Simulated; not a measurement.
# SiC (singlet): one geometry, many settings at distance Si1–C2 = 1.636 Å, part 2 of 2

Gaussian basis; the settings change from run to run. The steps go on from the part before.

## 5. BCCD(T)/aug-cc-pVDZ

in.yaml reads:

```yaml
crystal:
  periodic: [false, false, false]
  atoms:
    - {symbol: Si, position_ang: [0.000000, 0.000000, 0.000000]}
    - {symbol: C, position_ang: [0.000000, 0.000000, 1.635786]}
basis:
  gaussian: {orbitals: aug-cc-pVDZ}
magnetization: {spin_polarized: false}
hamiltonian: {xc: {name: PBE0}}
correlation: {method: bccd_t, electrons: all}
accuracy: high
```

On the command line:

```console
$ dft run in.yaml --threads 1 --pin off --events-out ev --progress --plain --max-ram 2393MiB
```

Log:

```text
Functional definition: PBE0
  name "PBE0"
  cite "Adamo & Barone, J. Chem. Phys. 110, 6158 (1999) doi:10.1063/1.478522"
  cite "Perdew, Burke & Ernzerhof, Phys. Rev. Lett. 77, 3865 (1996) doi:10.1103/PhysRevLett.77.3865"
  parent pbe
  parameter a = 0.25
  parameter kappa = 0.804
  parameter beta = 0.06672455060314922
  exchange = (1 - a)*pbe_x(kappa = kappa, mu = beta*pi^2/3) + a*exact_x
  correlation = pbe_c(beta = beta)
868 factors; integrals over basis functions are off by at most 3.3e-9 eV
mean field evaluation 1: about -8889.6221 eV, gradient 6.4e1 eV
mean field evaluation 2: about -8889.6202 eV, gradient 6.4e1 eV
mean field evaluation 4: about -8899.4237 eV, gradient 2.7e1 eV
mean field evaluation 8: about -8902.3088 eV, gradient 3.5e-1 eV
mean field evaluation 16: about -8902.3096 eV, gradient 3.1e-6 eV
mean field evaluation 32: about -8868.2410 eV, gradient 2.7e1 eV
mean field evaluation 64: about -8899.6971 eV, gradient 1.5e1 eV
mean field -8902.30961972 eV, -327.1538443224 hartree, gradient 4.5e-9 eV, S^2 0.000000; 4 other end points of the search recorded, 0 dependent functions left out; unrestricted orbitals would lower it
mean field evaluation 96: about -8887.0707 eV, gradient 2.4e-4 eV
unrestricted determinant -8887.07069738 eV, -326.5938242559 hartree, S^2 1.3260
reference -8884.55657765 eV, -326.5014320599 hartree; 10, 10 occupied and 40, 40 virtual orbitals, 868 factors
second order -7.64217925 eV of doubles, -0.26605300 eV of singles
cycle   1  -6.55928257 eV  change     1.3e0 eV  update   2.1e-1
cycle   2  -7.22928960 eV  change   -6.7e-1 eV  update   1.1e-1
cycle   3  -7.34231852 eV  change   -1.1e-1 eV  update   4.7e-2
cycle   4  -7.44508592 eV  change   -1.0e-1 eV  update   2.9e-2
cycle   5  -7.46627380 eV  change   -2.1e-2 eV  update   1.2e-2
cycle   6  -7.45849773 eV  change    7.8e-3 eV  update   6.4e-3
cycle   7  -7.44864198 eV  change    9.9e-3 eV  update   2.4e-3
cycle   8  -7.44917365 eV  change   -5.3e-4 eV  update   8.2e-4
cycle   9  -7.44803784 eV  change    1.1e-3 eV  update   3.5e-4
cycle  10  -7.44762348 eV  change    4.1e-4 eV  update   1.2e-4
cycle  11  -7.44768336 eV  change   -6.0e-5 eV  update   4.5e-5
cycle  12  -7.44765277 eV  change    3.1e-5 eV  update   2.5e-5
cycle  13  -7.44768659 eV  change   -3.4e-5 eV  update   1.6e-5
cycle  14  -7.44767757 eV  change    9.0e-6 eV  update   8.7e-6
cycle  15  -7.44768444 eV  change   -6.9e-6 eV  update   4.0e-6
cycle  16  -7.44768623 eV  change   -1.8e-6 eV  update   1.2e-6
cycle  17  -7.44768739 eV  change   -1.2e-6 eV  update   4.6e-7
cycle  18  -7.44768690 eV  change    4.8e-7 eV  update   1.9e-7
cycle  19  -7.44768708 eV  change   -1.8e-7 eV  update   1.2e-7
cycle  20  -7.44768690 eV  change    1.9e-7 eV  update   6.1e-8
cycle  21  -7.44768660 eV  change    2.9e-7 eV  update   2.8e-7
cycle  22  -7.44768625 eV  change    3.5e-7 eV  update   1.7e-7
cycle  23  -7.44768617 eV  change    8.3e-8 eV  update   8.2e-8
cycle  24  -7.44768607 eV  change    9.7e-8 eV  update   4.7e-8
cycle  25  -7.44768615 eV  change   -8.0e-8 eV  update   2.6e-8
cycle  26  -7.44768617 eV  change   -1.7e-8 eV  update   1.3e-8
cycle  27  -7.44768618 eV  change   -1.0e-8 eV  update   4.8e-9
cycle  28  -7.44768618 eV  change   -1.7e-9 eV  update   2.9e-9
cycle  29  -7.44768618 eV  change    5.0e-9 eV  update   1.3e-9
cycle  30  -7.44768618 eV  change   4.5e-10 eV  update  6.0e-10
perturbative correction -0.74073456 eV, -0.0272214929 hartree
WARN: the results are in doubt because among natural orbitals full CI differs from the method by -0.117 eV
Total energy: -8892.74499838 eV, -326.8023509716 hartree
In doubt: among natural orbitals full CI differs from the method by -0.117 eV
```

Wall time 5.5 s (1 thread of Arm Neoverse V2, shared host).

From the report: correlation -8.1884 eV; largest double amplitude 0.16. Mind the lines of doubt at the end of the log.

## 6. CCSDT on RHF/aug-cc-pVDZ

in.yaml, as its differences from that of step 5:

```diff
@@ -8,4 +8,3 @@
 magnetization: {spin_polarized: false}
-hamiltonian: {xc: {name: PBE0}}
-correlation: {method: bccd_t, electrons: all}
-accuracy: high
+correlation: {method: ccsdt, electrons: outside_noble_gas}
+output: {forces: true}
```

Same command.

Log:

```text
Functional definition: HF
  name "HF"
  cite "Fock, Z. Phys. 61, 126 (1930) doi:10.1007/BF01340294"
  parent pbe
  exchange = exact_x
  correlation = 0
833 factors; integrals over basis functions are off by at most 1.2e-7 eV
mean field evaluation 1: about -8882.6333 eV, gradient 2.4e1 eV
mean field evaluation 2: about -8882.6339 eV, gradient 2.4e1 eV
mean field evaluation 4: about -8884.8276 eV, gradient 2.3e0 eV
mean field evaluation 8: about -8884.9770 eV, gradient 1.7e-1 eV
mean field evaluation 16: about -8885.5184 eV, gradient 1.0e0 eV
mean field evaluation 32: about -8881.2892 eV, gradient 3.2e1 eV
mean field evaluation 64: about -8876.9004 eV, gradient 4.4e1 eV
mean field evaluation 96: about -8884.9772 eV, gradient 2.1e-1 eV
mean field evaluation 128: about -8885.5613 eV, gradient 2.7e-2 eV
mean field evaluation 160: about -8885.5613 eV, gradient 3.0e-2 eV
mean field evaluation 192: about -8885.5585 eV, gradient 7.3e-1 eV
mean field evaluation 224: about -8885.5485 eV, gradient 9.4e-1 eV
mean field evaluation 256: about -8873.1581 eV, gradient 1.8e1 eV
mean field evaluation 288: about -8885.5613 eV, gradient 9.8e-2 eV
mean field -8885.56138581 eV, -326.5383580786 hartree, gradient 2.7e-6 eV, S^2 0.000000; 11 other end points of the search recorded, 0 dependent functions left out; unrestricted orbitals would lower it
mean field evaluation 320: about -8887.0646 eV, gradient 1.4e-1 eV
determinant -8885.56138581 eV, -326.5383580786 hartree, with singles and doubles -8891.12449425 eV, -326.7427985431 hartree
determinant -8884.97731913 eV, -326.5168940240 hartree, with singles and doubles -8891.90217605 eV, -326.7713778220 hartree
determinant -8876.14638386 eV, -326.1923631389 hartree, with singles and doubles -8881.97948133 eV, -326.4067255170 hartree
mean field evaluation 352: about -8885.6437 eV, gradient 7.5e0 eV
mean field evaluation 384: about -8885.0485 eV, gradient 1.0e1 eV
mean field evaluation 416: about -8887.0557 eV, gradient 1.1e-2 eV
mean field evaluation 448: about -8887.0506 eV, gradient 3.0e-1 eV
mean field evaluation 480: about -8886.9040 eV, gradient 4.5e-1 eV
mean field evaluation 512: about -8887.0479 eV, gradient 3.1e-1 eV
unrestricted determinant -8887.07069734 eV, -326.5938242544 hartree, S^2 1.3260
6 core orbitals not correlated: weight in the atoms' cores, before any rotation towards them, 1.000 or more for the frozen orbitals, at most 0.000 for the correlated occupied ones
reference -8884.97731913 eV, -326.5168940240 hartree; 4, 4 occupied and 40, 40 virtual orbitals, 833 factors
second order -6.19114477 eV of doubles, -0.00000000 eV of singles
cycle   1  -6.09291981 eV  change    9.8e-2 eV  update   1.9e-1
cycle   2  -6.79357634 eV  change   -7.0e-1 eV  update   1.2e-1
cycle   3  -7.46692520 eV  change   -6.7e-1 eV  update   6.8e-2
cycle   4  -7.46883013 eV  change   -1.9e-3 eV  update   3.8e-2
cycle   5  -7.45462784 eV  change    1.4e-2 eV  update   2.6e-2
cycle   6  -7.52757452 eV  change   -7.3e-2 eV  update   1.2e-2
cycle   7  -7.54315335 eV  change   -1.6e-2 eV  update   5.4e-3
cycle   8  -7.53466284 eV  change    8.5e-3 eV  update   2.1e-3
cycle   9  -7.53783456 eV  change   -3.2e-3 eV  update   1.3e-3
cycle  10  -7.53815593 eV  change   -3.2e-4 eV  update   9.1e-4
cycle  11  -7.53575697 eV  change    2.4e-3 eV  update   7.1e-4
cycle  12  -7.53759453 eV  change   -1.8e-3 eV  update   5.1e-4
cycle  13  -7.53781785 eV  change   -2.2e-4 eV  update   2.9e-4
cycle  14  -7.53763487 eV  change    1.8e-4 eV  update   1.6e-4
cycle  15  -7.53758834 eV  change    4.7e-5 eV  update   9.3e-5
cycle  16  -7.53758360 eV  change    4.7e-6 eV  update   3.4e-5
cycle  17  -7.53755804 eV  change    2.6e-5 eV  update   1.7e-5
cycle  18  -7.53753911 eV  change    1.9e-5 eV  update   9.0e-6
cycle  19  -7.53753667 eV  change    2.4e-6 eV  update   4.1e-6
cycle  20  -7.53753023 eV  change    6.4e-6 eV  update   1.5e-6
cycle  21  -7.53752991 eV  change    3.2e-7 eV  update   8.6e-7
the calculation of the forces begins
Total energy: -8892.51484903 eV, -326.7938931389 hartree
Atom 0 at     0.000000     0.000000     0.000000 Å, force     0.000000    -0.000000    -1.949814 eV/Å
Atom 1 at     0.000000     0.000000     1.635786 Å, force    -0.000000     0.000000     1.949814 eV/Å
Dipole moment:     0.000000     0.000000    -0.432003 e Å
```

It took 24 s on 1 thread of Arm Neoverse V2, shared host; peak memory 0.25 GiB.

From the report: correlation -7.5375 eV; T1 0.084; largest double amplitude 0.19.

## 7. All runs side by side

 † marks a result that the program doubts.

| level | correlated | functions | energy (eV) | time |
| --- | --- | --- | --- | --- |
| CCSDT on RHF/6-31G † | all | 22 | -8889.2395 | 3.2 s |
| CCSD on RHF/def2-SVPD † | outside noble gas | 44 | -8888.3371 | 2.5 s |
| CCSD on RHF/cc-pVDZ (beside a point charge) † | outside noble gas | 32 | -8891.6309 | 2.6 s |
| BCCD(T)/aug-cc-pVDZ (on PBE0 orbitals) † | all | 50 | -8892.7450 | 5.5 s |
| CCSDT on RHF/aug-cc-pVDZ | outside noble gas | 50 | -8892.5148 | 24 s |

## 8. What came out

What follows sums up all 2 parts.

| quantity | value |
| --- | --- |
| runs | 5 |
| quickest | CCSD on RHF/def2-SVPD †, 2.5 s |
| slowest | CCSDT on RHF/aug-cc-pVDZ, 24 s |

In words: Total energies in different bases, with other cores or another treatment of relativity can't be set against each other. CCSDT on RHF/aug-cc-pVDZ took 9 times as long as CCSD on RHF/def2-SVPD †; the jobs differ in more than the method.
